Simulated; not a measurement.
# CH2O2: one molecule under many settings

How do the results and run time of CH2O2 respond when the settings are drawn wide?

Method: the settings change from run to run; program: unnamed code, Gaussian basis.

### Step 1. The relaxed structure

The geometry comes from an earlier relaxation with PBE0-D4 in a triple-zeta def2 set; it is a stationary point.

SMILES `O=CO`, 5 atoms, charge 0, spin multiplicity 1.

Atoms are counted from 1 here; the program's logs count them from 0.

Bond lengths: O1–C2 1.194 Å, C2–O3 1.335 Å, C2–H4 1.099 Å, O3–H5 0.969 Å. Angles: O1–C2–O3 125.1°, O1–C2–H4 125.1°, O3–C2–H4 109.8°, C2–O3–H5 107.3°.

### Step 2. r2SCAN/STO-3G

Options: finite nuclei, a point charge of 0.50 e beside it, D3(BJ) dispersion, the search for lower states set to off.

Contents of in.yaml:

```yaml
crystal:
  periodic: [false, false, false]
  atoms:
    - {symbol: O, position_ang: [-0.375974, -0.440963, 1.197186]}
    - {symbol: C, position_ang: [-0.220940, -0.361846, 0.015767]}
    - {symbol: O, position_ang: [0.466510, 0.598758, -0.606537]}
    - {symbol: H, position_ang: [-0.622862, -1.069161, -0.723226]}
    - {symbol: H, position_ang: [0.803166, 1.199612, 0.075309]}
basis:
  gaussian: {orbitals: STO-3G, nuclear_model: gaussian, point_charges: [{charge: 0.50, position_ang: [3.857, -0.671, -0.822]}]}
hamiltonian: {xc: {name: r2SCAN}, dispersion: d3bj}
scf: {lower_state_search: off}
```

Run with:

```sh
$ dft run in.yaml --threads 2 --pin off --events-out ev --progress --plain --max-ram 4352MiB
```

Standard output:

```text
Warning: the engine holds no damping parameters fitted to this dispersion correction and functional, so the run takes those fitted to r2scan beside the three-body term, which d3bj leaves out (hamiltonian.dispersion, under Limitations)
Functional definition: r2SCAN
  name "r2SCAN"
  cite "Furness, Kaplan, Ning, Perdew & Sun, J. Phys. Chem. Lett. 11, 8208 (2020) doi:10.1021/acs.jpclett.0c02405"
  cite "Furness, Kaplan, Ning, Perdew & Sun, J. Phys. Chem. Lett. 11, 9248 (2020) doi:10.1021/acs.jpclett.0c03077"
  parent r2scan
  parameter k0 = 0.174
  parameter k1 = 0.065
  parameter a1 = 4.9479
  exchange = r2scan_x(k0 = k0, k1 = k1, a1 = a1)
  correlation = r2scan_c
these checks for a lower state are left out or cut short: stability, starts, cluster_reference, orbital_swaps, neighbouring_geometries, increment
244 factors; integrals over basis functions are off by at most 2.3e-5 eV
mean field evaluation 1: about -5088.9675 eV, gradient 2.6e1 eV
mean field evaluation 2: about -5079.8041 eV, gradient 6.7e1 eV
mean field evaluation 4: about -5090.9124 eV, gradient 2.3e0 eV
mean field evaluation 8: about -5090.8671 eV, gradient 6.5e-2 eV
mean field -5090.86711651 eV, -187.0859158180 hartree, gradient 4.7e-6 eV, S^2 0.000000; 0 other end points of the search recorded, 0 dependent functions left out
reference -5090.86712003 eV, -187.0859159473 hartree; 12, 12 occupied and 5, 5 virtual orbitals, 244 factors
Total energy: -5090.87925682 eV, -187.0863619661 hartree
Checks for a lower state left out: stability, starts, cluster_reference, orbital_swaps, neighbouring_geometries, increment
```

Run time: 0.82 s. Hardware: 2 threads of AMD EPYC, shared host.

### Step 3. PBEsol/STO-3G

This run has a grid of angular degree 47, D4 dispersion, relativity set to scalar.

Edit in.yaml of step 2 so:

```diff
@@ -9,4 +9,3 @@
 basis:
-  gaussian: {orbitals: STO-3G, nuclear_model: gaussian, point_charges: [{charge: 0.50, position_ang: [3.857, -0.671, -0.822]}]}
-hamiltonian: {xc: {name: r2SCAN}, dispersion: d3bj}
-scf: {lower_state_search: off}
+  gaussian: {orbitals: STO-3G, final_grid: {core_spheres: 20, valence_spheres: 16, degree: 47}}
+hamiltonian: {xc: {name: PBEsol}, dispersion: d4, pseudopotentials: {relativity: scalar}}
```

Same command.

Standard output:

```text
Functional definition: PBEsol
  name "PBEsol"
  cite "Perdew et al., Phys. Rev. Lett. 100, 136406 (2008) doi:10.1103/PhysRevLett.100.136406"
  cite "Perdew, Burke & Ernzerhof, Phys. Rev. Lett. 77, 3865 (1996) doi:10.1103/PhysRevLett.77.3865"
  parent pbesol
  exchange = pbesol_x
  correlation = pbesol_c
244 factors; integrals over basis functions are off by at most 2.3e-5 eV
mean field evaluation 1: about -5069.9470 eV, gradient 2.6e1 eV
mean field evaluation 2: about -5057.0972 eV, gradient 7.8e1 eV
mean field evaluation 4: about -5071.8314 eV, gradient 2.9e0 eV
mean field evaluation 8: about -5071.7996 eV, gradient 4.3e-2 eV
mean field -5071.79962529 eV, -186.3851984402 hartree, gradient 2.4e-5 eV, S^2 0.000000; 0 other end points of the search recorded, 0 dependent functions left out
reference -5071.79963854 eV, -186.3851989272 hartree; 12, 12 occupied and 5, 5 virtual orbitals, 244 factors
Total energy: -5071.81275160 eV, -186.3856808232 hartree
Relativity: scalar
```

Run time: 0.71 s. Hardware: 2 threads of AMD EPYC, shared host.

### Step 4. r2SCAN50/def2-SVP

Set apart from the defaults: charge +1, multiplicity 2, finite nuclei, D4 dispersion, high accuracy, the search for lower states set to light.

Edit in.yaml of step 3 so:

```diff
@@ -9,3 +9,8 @@
 basis:
-  gaussian: {orbitals: STO-3G, final_grid: {core_spheres: 20, valence_spheres: 16, degree: 47}}
-hamiltonian: {xc: {name: PBEsol}, dispersion: d4, pseudopotentials: {relativity: scalar}}
+  gaussian: {orbitals: def2-SVP, nuclear_model: gaussian}
+total_charge: 1
+magnetization: {spin_polarized: true, initial_magnetization: 1}
+hamiltonian: {xc: {name: r2SCAN50}, dispersion: d4}
+accuracy: high
+scf: {lower_state_search: light}
+output: {forces: true}
```

The command is unchanged.

Standard output, shortened:

```text
Functional definition: r2SCAN50
  name "r2SCAN50"
  cite "Bursch, Neugebauer, Ehlert & Grimme, J. Chem. Phys. 156, 134105 (2022) doi:10.1063/5.0086040"
  cite "Furness, Kaplan, Ning, Perdew & Sun, J. Phys. Chem. Lett. 11, 8208 (2020) doi:10.1021/acs.jpclett.0c02405"
  cite "Furness, Kaplan, Ning, Perdew & Sun, J. Phys. Chem. Lett. 11, 9248 (2020) doi:10.1021/acs.jpclett.0c03077"
  parent r2scan
[...]
1139 factors; integrals over basis functions are off by at most 3.0e-9 eV
[...]
mean field -5144.23523782 eV, -189.0471581022 hartree, gradient 4.0e-8 eV, S^2 0.760541; 2 other end points of the search recorded, 0 dependent functions left out
[...]
reference -5144.23523831 eV, -189.0471581199 hartree; 12, 11 occupied and 40, 41 virtual orbitals, 1139 factors
Total energy: -5144.24509693 eV, -189.0475204177 hartree
Atom 0 at    -0.375974    -0.440963     1.197186 Å, force    -0.389624    -0.301468     2.191464 eV/Å
Atom 1 at    -0.220940    -0.361846     0.015767 Å, force     2.356747     2.892618    -5.164531 eV/Å
Atom 2 at     0.466510     0.598758    -0.606537 Å, force    -1.899303    -2.493892     2.929179 eV/Å
Atom 3 at    -0.622862    -1.069161    -0.723226 Å, force    -0.435048    -0.599403     0.458519 eV/Å
Atom 4 at     0.803166     1.199612     0.075309 Å, force     0.367228     0.502144    -0.414631 eV/Å
Dipole moment:    -0.051928    -0.080906    -0.016471 e Å
```

Run time: 9 s. Hardware: 2 threads of AMD EPYC, shared host; peak memory 0.26 GiB.

Largest force 6.371 eV/Å, ⟨S²⟩ 0.761.

### Step 5. PBE/pcseg-2

This run has charge -1, multiplicity 2, atoms shaken by 0.03 Å, density fitting with def2-universal-jkfit, finite nuclei, a point charge of -1.00 e beside it, D3(BJ) with three-body dispersion.

Contents of in.yaml:

```yaml
crystal:
  periodic: [false, false, false]
  atoms:
    - {symbol: O, position_ang: [-0.369834, -0.422427, 1.190050]}
    - {symbol: C, position_ang: [-0.195668, -0.414778, 0.017695]}
    - {symbol: O, position_ang: [0.507474, 0.586322, -0.609753]}
    - {symbol: H, position_ang: [-0.662916, -1.087570, -0.771739]}
    - {symbol: H, position_ang: [0.819446, 1.207895, 0.077152]}
basis:
  gaussian: {orbitals: pcseg-2, fitting: {mean_field: def2-universal-jkfit}, nuclear_model: gaussian, point_charges: [{charge: -1.00, position_ang: [5.146, 0.520, -0.504]}]}
total_charge: -1
magnetization: {spin_polarized: true, initial_magnetization: 1}
hamiltonian: {xc: {name: PBE}, dispersion: d3bjatm}
```

Same command.

Standard output:

```text
Functional definition: PBE
  name "PBE"
  cite "Perdew, Burke & Ernzerhof, Phys. Rev. Lett. 77, 3865 (1996) doi:10.1103/PhysRevLett.77.3865"
  parent pbe
  parameter kappa = 0.804
  parameter beta = 0.06672455060314922
  exchange = pbe_x(kappa = kappa, mu = beta*pi^2/3)
  correlation = pbe_c(beta = beta)
265 factors; integrals over basis functions are off by at most 1.0e0 eV
mean field evaluation 1: about -5155.1912 eV, gradient 1.5e1 eV
mean field evaluation 2: about -5150.8064 eV, gradient 3.2e1 eV
mean field evaluation 4: about -5155.8852 eV, gradient 5.6e0 eV
mean field evaluation 8: about -5156.2114 eV, gradient 9.5e-1 eV
mean field evaluation 16: about -5156.2170 eV, gradient 7.6e-4 eV
mean field evaluation 32: about -5155.9442 eV, gradient 1.2e0 eV
mean field -5156.21695215 eV, -189.4874779823 hartree, gradient 2.7e-5 eV, S^2 0.751758; 4 other end points of the search recorded, 0 dependent functions left out
reference -5156.21698495 eV, -189.4874791876 hartree; 13, 12 occupied and 105, 106 virtual orbitals, 265 factors
Total energy: -5156.26662092 eV, -189.4893032756 hartree
```

Run time: 6.1 s. Hardware: 2 threads of AMD EPYC, shared host.

⟨S²⟩ 0.752.

### Step 6. revPBE0/6-31++G**

Options: charge +1, multiplicity 2, restricted open-shell orbitals.

Contents of in.yaml:

```yaml
crystal:
  periodic: [false, false, false]
  atoms:
    - {symbol: O, position_ang: [-0.375974, -0.440963, 1.197186]}
    - {symbol: C, position_ang: [-0.220940, -0.361846, 0.015767]}
    - {symbol: O, position_ang: [0.466510, 0.598758, -0.606537]}
    - {symbol: H, position_ang: [-0.622862, -1.069161, -0.723226]}
    - {symbol: H, position_ang: [0.803166, 1.199612, 0.075309]}
basis:
  gaussian: {orbitals: "6-31++G**"}
total_charge: 1
magnetization: {spin_polarized: false, initial_magnetization: 1}
hamiltonian: {xc: {name: revPBE0}}
```

Same command.

Standard output:

```text
Functional definition: revPBE0
  name "revPBE0"
  cite "Zhang & Yang, Phys. Rev. Lett. 80, 890 (1998) doi:10.1103/PhysRevLett.80.890"
  cite "Adamo & Barone, J. Chem. Phys. 110, 6158 (1999) doi:10.1063/1.478522"
  cite "Perdew, Burke & Ernzerhof, Phys. Rev. Lett. 77, 3865 (1996) doi:10.1103/PhysRevLett.77.3865"
  parameter a = 0.25
  parameter kappa = 1.245
  parameter beta = 0.06672455060314922
  exchange = (1 - a)*pbe_x(kappa = kappa, mu = beta*pi^2/3) + a*exact_x
  correlation = pbe_c(beta = beta)
637 factors; their error is unknown
mean field evaluation 1: about -5142.2437 eV, gradient 6.5e1 eV
mean field evaluation 2: about -5132.0337 eV, gradient 9.5e1 eV
mean field evaluation 4: about -5149.8794 eV, gradient 8.5e0 eV
mean field evaluation 8: about -5150.0705 eV, gradient 2.8e-1 eV
mean field evaluation 16: about -5142.2514 eV, gradient 6.5e1 eV
mean field -5150.07058572 eV, -189.2616031820 hartree, gradient 2.9e-5 eV, S^2 0.750000; 3 other end points of the search recorded, 0 dependent functions left out
reference -5150.07064383 eV, -189.2616053176 hartree; 12, 11 occupied and 57, 58 virtual orbitals, 637 factors
Total energy: -5150.07064383 eV, -189.2616053176 hartree
```

Wall time 3.3 s (2 threads of AMD EPYC, shared host).

### Step 7. r2SCAN/def2-SVPD

This run has atoms shaken by 0.15 Å, a point charge of -1.00 e beside it.

Contents of in.yaml:

```yaml
crystal:
  periodic: [false, false, false]
  atoms:
    - {symbol: O, position_ang: [-0.530340, -0.268260, 1.082395]}
    - {symbol: C, position_ang: [-0.182613, -0.249100, 0.162474]}
    - {symbol: O, position_ang: [0.364351, 0.672176, -0.456389]}
    - {symbol: H, position_ang: [-0.779125, -1.162089, -0.658245]}
    - {symbol: H, position_ang: [0.680039, 1.304970, 0.184598]}
basis:
  gaussian: {orbitals: def2-SVPD, point_charges: [{charge: -1.00, position_ang: [3.429, 0.010, -0.997]}]}
hamiltonian: {xc: {name: r2SCAN}}
```

The command is unchanged.

Standard output:

```text
Functional definition: r2SCAN
  name "r2SCAN"
  cite "Furness, Kaplan, Ning, Perdew & Sun, J. Phys. Chem. Lett. 11, 8208 (2020) doi:10.1021/acs.jpclett.0c02405"
  cite "Furness, Kaplan, Ning, Perdew & Sun, J. Phys. Chem. Lett. 11, 9248 (2020) doi:10.1021/acs.jpclett.0c03077"
  parent r2scan
  parameter k0 = 0.174
  parameter k1 = 0.065
  parameter a1 = 4.9479
  exchange = r2scan_x(k0 = k0, k1 = k1, a1 = a1)
  correlation = r2scan_c
667 factors; their error is unknown
mean field evaluation 1: about -5146.3430 eV, gradient 6.2e1 eV
mean field evaluation 2: about -5135.5602 eV, gradient 9.7e1 eV
mean field evaluation 4: about -5152.9664 eV, gradient 7.9e0 eV
mean field evaluation 8: about -5153.0347 eV, gradient 2.3e-1 eV
mean field -5153.03480073 eV, -189.3705360743 hartree, gradient 5.4e-5 eV, S^2 0.000000; 0 other end points of the search recorded, 0 dependent functions left out
reference -5153.03481401 eV, -189.3705365625 hartree; 12, 12 occupied and 70, 70 virtual orbitals, 667 factors
Total energy: -5153.03481401 eV, -189.3705365625 hartree
```

Wall time 2.2 s (2 threads of AMD EPYC, shared host).

### Step 8. r2SCANh/pcseg-2

This run has a point charge of 1.00 e beside it, D3(BJ) dispersion, relativity set to none, high accuracy.

Contents of in.yaml:

```yaml
crystal:
  periodic: [false, false, false]
  atoms:
    - {symbol: O, position_ang: [-0.375974, -0.440963, 1.197186]}
    - {symbol: C, position_ang: [-0.220940, -0.361846, 0.015767]}
    - {symbol: O, position_ang: [0.466510, 0.598758, -0.606537]}
    - {symbol: H, position_ang: [-0.622862, -1.069161, -0.723226]}
    - {symbol: H, position_ang: [0.803166, 1.199612, 0.075309]}
basis:
  gaussian: {orbitals: pcseg-2, point_charges: [{charge: 1.00, position_ang: [3.954, 0.148, 0.488]}]}
hamiltonian: {xc: {name: r2SCANh}, dispersion: d3bj, pseudopotentials: {relativity: none}}
accuracy: high
```

Same command.

Standard output, shortened:

```text
Warning: the engine holds no damping parameters fitted to this dispersion correction and functional, so the run takes those fitted to r2scanh beside the three-body term, which d3bj leaves out (hamiltonian.dispersion, under Limitations)
Functional definition: r2SCANh
  name "r2SCANh"
  cite "Bursch, Neugebauer, Ehlert & Grimme, J. Chem. Phys. 156, 134105 (2022) doi:10.1063/5.0086040"
  cite "Furness, Kaplan, Ning, Perdew & Sun, J. Phys. Chem. Lett. 11, 8208 (2020) doi:10.1021/acs.jpclett.0c02405"
  cite "Furness, Kaplan, Ning, Perdew & Sun, J. Phys. Chem. Lett. 11, 9248 (2020) doi:10.1021/acs.jpclett.0c03077"
  parent r2scan
[...]
2082 factors; integrals over basis functions are off by at most 3.3e-9 eV
[...]
mean field -5162.88120130 eV, -189.7323846214 hartree, gradient 2.6e-8 eV, S^2 0.000000; 0 other end points of the search recorded, 0 dependent functions left out
reference -5162.88120205 eV, -189.7323846489 hartree; 12, 12 occupied and 106, 106 virtual orbitals, 2082 factors
Total energy: -5162.89352557 eV, -189.7328375299 hartree
```

Wall time 9 s (2 threads of AMD EPYC, shared host); peak memory 0.36 GiB.

### Step 9. LC-wPBE/def2-TZVPD

Edit in.yaml of step 8 so:

```diff
@@ -9,4 +9,3 @@
 basis:
-  gaussian: {orbitals: pcseg-2, point_charges: [{charge: 1.00, position_ang: [3.954, 0.148, 0.488]}]}
-hamiltonian: {xc: {name: r2SCANh}, dispersion: d3bj, pseudopotentials: {relativity: none}}
-accuracy: high
+  gaussian: {orbitals: def2-TZVPD}
+hamiltonian: {xc: {name: LC-wPBE}}
```

Same command.

Standard output, shortened:

```text
Functional definition: LC-wPBE
  name "LC-wPBE"
  cite "Vydrov & Scuseria, J. Chem. Phys. 125, 234109 (2006) doi:10.1063/1.2409292"
  cite "Heyd & Scuseria, J. Chem. Phys. 120, 7274 (2004) doi:10.1063/1.1668634"
  cite "Ernzerhof & Perdew, J. Chem. Phys. 109, 3313 (1998) doi:10.1063/1.476928"
  cite "Perdew, Burke & Ernzerhof, Phys. Rev. Lett. 77, 3865 (1996) doi:10.1103/PhysRevLett.77.3865"
  parent pbe
[...]
644 factors; their error is unknown
263 factors; integrals over basis functions are off by at most 4.2e-5 eV
[...]
mean field -5162.87840476 eV, -189.7322818501 hartree, gradient 6.9e-5 eV, S^2 0.000000; 0 other end points of the search recorded, 0 dependent functions left out
reference -5162.87840476 eV, -189.7322818504 hartree; 12, 12 occupied and 123, 123 virtual orbitals, 644 factors
Total energy: -5162.87840476 eV, -189.7322818504 hartree
```

Run time: 2.6 s. Hardware: 2 threads of AMD EPYC, shared host.

### Step 10. B97/def2-mTZVP

Options: charge -1, multiplicity 2, density fitting with cc-pVTZ-jkfit.

Edit in.yaml of step 9 so:

```diff
@@ -9,3 +9,5 @@
 basis:
-  gaussian: {orbitals: def2-TZVPD}
-hamiltonian: {xc: {name: LC-wPBE}}
+  gaussian: {orbitals: def2-mTZVP, fitting: {mean_field: cc-pVTZ-jkfit}}
+total_charge: -1
+magnetization: {spin_polarized: true, initial_magnetization: 1}
+hamiltonian: {xc: {name: B97}}
```

The command is unchanged.

Standard output, shortened:

```text
Functional definition: B97
  name "B97"
  cite "Becke, J. Chem. Phys. 107, 8554 (1997) doi:10.1063/1.475007"
[...]
      + integral(e_c_pw_opposite_spin*poly(b97_u_opposite, cos0, cos1, cos2))
297 factors; integrals over basis functions are off by at most 2.0e-1 eV
[...]
mean field -5161.36345910 eV, -189.6766086240 hartree, gradient 1.5e-5 eV, S^2 0.753158; 3 other end points of the search recorded, 0 dependent functions left out
reference -5161.36348678 eV, -189.6766096413 hartree; 13, 12 occupied and 60, 61 virtual orbitals, 297 factors
Total energy: -5161.36348678 eV, -189.6766096413 hartree
```

Run time: 10 s. Hardware: 2 threads of AMD EPYC, shared host.

⟨S²⟩ 0.753.

### Step 11. The runs in one table

| level | charge | multiplicity | geometry | functions | energy (eV) | time |
| --- | --- | --- | --- | --- | --- | --- |
| r2SCAN/STO-3G | 0 | 1 | relaxed, point charge | 17 | -5090.879 | 0.82 s |
| PBEsol/STO-3G | 0 | 1 | relaxed | 17 | -5071.813 | 0.71 s |
| r2SCAN50/def2-SVP | 1 | 2 | relaxed | 52 | -5144.245 | 9 s |
| PBE/pcseg-2 | -1 | 2 | shaken, point charge | 118 | -5156.267 | 6.1 s |
| revPBE0/6-31++G** | 1 | 2 | relaxed | 69 | -5150.071 | 3.3 s |
| r2SCAN/def2-SVPD | 0 | 1 | shaken, point charge | 82 | -5153.035 | 2.2 s |
| r2SCANh/pcseg-2 | 0 | 1 | relaxed, point charge | 118 | -5162.894 | 9 s |
| LC-wPBE/def2-TZVPD | 0 | 1 | relaxed | 135 | -5162.878 | 2.6 s |
| B97/def2-mTZVP | -1 | 2 | relaxed | 73 | -5161.363 | 10 s |

### Step 12. Outcome

```
                                         quantity                  value
                                             runs                      9
                                         quickest  PBEsol/STO-3G, 0.71 s
                                          slowest   B97/def2-mTZVP, 10 s
spread of total energies, same state and geometry                91.1 eV
```

In words: Run time spans a factor of 14, from PBEsol/STO-3G to B97/def2-mTZVP. The jobs differ in tasks and options as well as level. The totals spread over 91 eV; they can't be compared across methods or bases.
